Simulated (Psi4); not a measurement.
# S2O (Disulfur monoxide) at revPBE/def2-TZVP

What is the energy change on altering one bond length of S2O (Disulfur monoxide) at revPBE/def2-TZVP? 

Program for the calculation: Psi4 1.11.

**Experimental background.**

NIST CCCBDB quotes, for the gas: dipole moment 1.47 D.

The runs below are set against these values where they give the same quantity.

## Step 1: The system as given

S2O: 3 atoms, total charge 0, spin state singlet. SMILES: `O=S=S`. The coordinates come from a PBE0-D4/def2-TZVP relaxation.

Bond lengths: O1–S2 1.453 Å, S2–S3 1.880 Å. Angles: O1–S2–S3 117.8°.

## Step 2: Energy and gradient at revPBE/def2-TZVP

File os2.json:

```json
{
 "schema_name": "qcschema_input",
 "schema_version": 1,
 "molecule": {
  "schema_name": "qcschema_molecule",
  "schema_version": 2,
  "symbols": ["O", "S", "S"],
  "geometry": [0.85345701, 2.27526805, 0.93195623, 0.99989189, -0.38835762, 0.28145581, -1.85333, -1.88691043, -1.21341204],
  "molecular_charge": 0,
  "molecular_multiplicity": 1,
  "fix_symmetry": "c1"
 },
 "driver": "gradient",
 "model": {
  "method": "revpbe",
  "basis": "def2-TZVP"
 },
 "keywords": {
  "reference": "rks",
  "puream": true,
  "e_convergence": 1e-09,
  "d_convergence": 1e-08,
  "scf_type": "pk",
  "dft_radial_points": 99,
  "dft_spherical_points": 590,
  "scf_properties": ["MULLIKEN_CHARGES", "WIBERG_LOWDIN_INDICES", "MAYER_INDICES"]
 }
}
```

The run is started by

```bash
$ psi4 --qcschema os2.json -n 1 --memory 2200MB
```

stdout:

```text
[...]
  Running in c1 symmetry.
[...]
  Nuclear repulsion =  142.341724245657048
[...]
  Multiplicity = 1
[...]
  Nalpha       = 20
  Nbeta        = 20
[...]
    Number of basis functions: 105
[...]
   @RKS iter   1:  -871.27493275026416    2.12775e-01   7.88611e-03 ADIIS/DIIS
[...]
   @RKS iter  14:  -871.49250546191172   -1.59162e-12   8.50833e-10 DIIS
[...]
    Orbital Energies [Eh]
    ---------------------
    Doubly Occupied:
       1A    -88.198518     2A    -88.089384     3A    -18.804543
       4A     -7.799789     5A     -7.704881     6A     -5.814985
       7A     -5.813837     8A     -5.808811     9A     -5.719283
      10A     -5.718921    11A     -5.711371    12A     -1.004602
      13A     -0.750797    14A     -0.547514    15A     -0.416035
      16A     -0.412898    17A     -0.405908    18A     -0.287358
      19A     -0.269000    20A     -0.249777
[...]
  @RKS Final Energy:  -871.49250546191172
   => Energetics <=
    Nuclear Repulsion Energy =            142.3417242456570477
    One-Electron Energy =               -1485.9727248119443175
    Two-Electron Energy =                 531.9638116235641974
    DFT Exchange-Correlation Energy =     -59.8253165191886893
    Empirical Dispersion Energy =           0.0000000000000000
    VV10 Nonlocal Energy =                  0.0000000000000000
    Total Energy =                       -871.4925054619117191
[...]
 Multipole Moments:
 ------------------------------------------------------------------------------------
     Multipole            Electronic (a.u.)      Nuclear  (a.u.)        Total (a.u.)
 ------------------------------------------------------------------------------------
 L = 1.  Multiply by 2.5417464519 to convert [e a0] to [Debye]
 Dipole X            :          0.1205834           -0.0060304            0.1145531
 Dipole Y            :         -0.4892615           -0.0124971           -0.5017586
 Dipole Z            :         -0.0000000            0.0000000           -0.0000000
 Magnitude           :                                                    0.5146689
[...]
  Mulliken Charges: (a.u.)
   Center  Symbol    Alpha    Beta     Spin     Total
       1     O     4.14665  4.14665  0.00000 -0.29330
       2     S     7.79812  7.79812  0.00000  0.40376
       3     S     8.05523  8.05523  0.00000 -0.11046
   Total alpha = 20.00000, Total beta = 20.00000, Total charge =  0.00000
  Mayer Bond Indices:
[...]
  -Total Gradient:
     Atom            X                  Y                   Z
    ------   -----------------  -----------------  -----------------
       1       -0.002699223487    -0.034783681453    -0.000000000000
       2       -0.015936530269     0.024517796252    -0.000000000000
       3        0.018624002649     0.010238653020     0.000000000000
[...]
```

The result, in JSON:

```text
{
 "driver": "gradient",
 "model": {
  "method": "revpbe",
  "basis": "def2-TZVP"
 },
 "success": true,
 "return_result": [-0.002699223486905952, -0.034783681453367576, -5.731605521479631e-15, -0.015936530269315408, 0.02451779625229411, -5.71867614966758e-14, 0.018624002648784443, 0.010238653019648047, 3.5469554502955207e-13],
 "properties": {
  "calcinfo_nbasis": 105,
  "calcinfo_nmo": 105,
  "calcinfo_nalpha": 20,
  "calcinfo_nbeta": 20,
  "calcinfo_natom": 3,
  "nuclear_repulsion_energy": 142.34172424565705,
  "return_energy": -871.4925054619117,
  "return_gradient": [-0.002699223486905952, -0.034783681453367576, -5.731605521479631e-15, -0.015936530269315408, 0.02451779625229411, -5.71867614966758e-14, 0.018624002648784443, 0.010238653019648047, 3.5469554502955207e-13],
  "scf_one_electron_energy": -1485.9727248119443,
  "scf_two_electron_energy": 531.9638116235642,
  "scf_xc_energy": -59.82531651918869,
  "scf_dipole_moment": [0.11455307427867112, -0.5017586088660368, -3.2304677417423585e-15],
  "scf_total_energy": -871.4925054619117,
  "scf_total_gradient": [-0.002699223486905952, -0.034783681453367576, -5.731605521479631e-15, -0.015936530269315408, 0.02451779625229411, -5.71867614966758e-14, 0.018624002648784443, 0.010238653019648047, 3.5469554502955207e-13],
  "scf_iterations": 14
 }
}
```

Run time: 44 s. Hardware: 1 thread of Intel Xeon at 2.50GHz (Skylake/Cascade Lake), shared host; peak memory 0.85 GiB.

## Step 3: The distorted shape, same level

File os2.py:

```python
import psi4

psi4.set_memory('2200 MB')
psi4.set_num_threads(1)
psi4.core.set_output_file('psi4.out', False)

mol = psi4.geometry("""
O      0.412887     1.908753     0.665277
S      0.529120    -0.205510     0.148940
S     -0.980740    -0.998510    -0.642110
symmetry c1
""")

psi4.set_options({
    'basis': 'def2-TZVP',
    'puream': True,
    'e_convergence': 1e-09,
    'd_convergence': 1e-08,
    'scf_type': 'pk',
    'dft_radial_points': 99,
    'dft_spherical_points': 590,
})

result, w = psi4.gradient("revpbe", molecule=mol, return_wfn=True)
psi4.oeprop(w, "QUADRUPOLE", "WIBERG_LOWDIN_INDICES", "MULLIKEN_CHARGES", title="REVPBE")
print('gradient / Eh bohr^-1')
print(result.np.round(6))
print(f'energy = {w.energy():.10f} Eh')
```

The run is started by

```bash
$ python os2.py
```

psi4.out:

```text
[...]
  Running in c1 symmetry.
[...]
  Nuclear repulsion =  122.606837766228438
[...]
  Multiplicity = 1
[...]
  Nalpha       = 20
  Nbeta        = 20
[...]
    Number of basis functions: 105
[...]
   @RKS iter   1:  -870.66632153993419    2.49761e-01   1.12710e-02 ADIIS/DIIS
[...]
   @RKS iter  18:  -871.37039357430933   -3.06954e-12   1.83290e-09 DIIS
[...]
    Orbital Energies [Eh]
    ---------------------
    Doubly Occupied:
       1A    -88.197365     2A    -88.139204     3A    -18.791768
       4A     -7.800575     5A     -7.751946     6A     -5.814766
       7A     -5.813332     8A     -5.811702     9A     -5.766579
      10A     -5.764868    11A     -5.760027    12A     -0.816998
      13A     -0.779200    14A     -0.588201    15A     -0.396562
      16A     -0.367786    17A     -0.366625    18A     -0.264294
      19A     -0.252376    20A     -0.223681
[...]
  @RKS Final Energy:  -871.37039357430933
   => Energetics <=
    Nuclear Repulsion Energy =            122.6068377662284377
    One-Electron Energy =               -1446.5429444593391963
    Two-Electron Energy =                 512.1344228540137919
    DFT Exchange-Correlation Energy =     -59.5687097352123445
    Empirical Dispersion Energy =           0.0000000000000000
    VV10 Nonlocal Energy =                  0.0000000000000000
    Total Energy =                       -871.3703935743093325
[...]
  -Total Gradient:
     Atom            X                  Y                   Z
    ------   -----------------  -----------------  -----------------
       1        0.004881646012     0.090322881852    -0.000000000002
       2       -0.009542832259    -0.090425623605     0.000000000006
       3        0.004669610930     0.000085586218    -0.000000000004
[...]
 Multipole Moments:
 ------------------------------------------------------------------------------------
     Multipole            Electronic (a.u.)      Nuclear  (a.u.)        Total (a.u.)
 ------------------------------------------------------------------------------------
 L = 1.  Multiply by 2.5417464519 to convert [e a0] to [Debye]
 Dipole X            :         -0.3039522           -0.0062024           -0.3101546
 Dipole Y            :         -1.3852697           -0.0173736           -1.4026433
 Dipole Z            :          0.0000000            0.0000000            0.0000000
 Magnitude           :                                                    1.4365250
 L = 2.  Multiply by 1.3450342976 to convert [e a0^2] to [Debye ang]
 Quadrupole XX       :       -123.2538471          101.3908588          -21.8629884
 Quadrupole XY       :        -94.9946840           94.1080720           -0.8866120
[...]
  Mulliken Charges: (a.u.)
   Center  Symbol    Alpha    Beta     Spin     Total
       1     O     4.17220  4.17220  0.00000 -0.34440
       2     S     7.85417  7.85417  0.00000  0.29165
       3     S     7.97363  7.97363  0.00000  0.05275
   Total alpha = 20.00000, Total beta = 20.00000, Total charge =  0.00000
  Wiberg Bond Indices using Orthogonal Lowdin Orbitals:
[...]
```

Standard output:

```text
gradient / Eh bohr^-1
[[ 4.8820e-03  9.0323e-02 -0.0000e+00]
 [-9.5430e-03 -9.0426e-02  0.0000e+00]
 [ 4.6700e-03  8.6000e-05 -0.0000e+00]]
energy = -871.3703935743 Eh
```

Wall time 45 s (1 thread of Intel Xeon at 2.50GHz (Skylake/Cascade Lake), shared host); peak memory 0.83 GiB.

## Step 4: Summary of results

Level: revPBE/def2-TZVP.

| quantity | value |
| --- | --- |
| first shape: total energy | -871.49251 Eh |
| first shape: dipole moment | 1.31 D |
| first shape: HOMO energy | -6.80 eV |
| first shape: LUMO energy | -4.59 eV |
| first shape: HOMO–LUMO gap | 2.21 eV |
| first shape: largest force on an atom | 1.794 eV/Å |
| distorted shape: total energy | -871.37039 Eh |
| distorted shape: dipole moment | 3.65 D |
| distorted shape: HOMO energy | -6.09 eV |
| distorted shape: LUMO energy | -5.84 eV |
| distorted shape: HOMO–LUMO gap | 0.25 eV |
| distorted shape: largest force on an atom | 4.676 eV/Å |
| energy change with the O1–S2 bond stretched from 1.453 to 2.180 Å | 3.323 eV |

**Reading.** With the O1–S2 bond stretched from 1.453 to 2.180 Å the energy rises by 3.32 eV (77 kcal/mol). The first shape isn't relaxed at this level, so the change isn't measured from a minimum. A restricted reference can't describe the breaking bond well at this length. The largest force (first shape) is 1.79 eV/Å: the shape isn't a stationary point for this species at this level. The measured dipole moment is 1.47 D (NIST CCCBDB); the computed value is 0.16 D (11 %) too low. Mulliken charges (distorted shape) run from -0.34 on O1 to +0.29 on S2; they depend strongly on the basis.
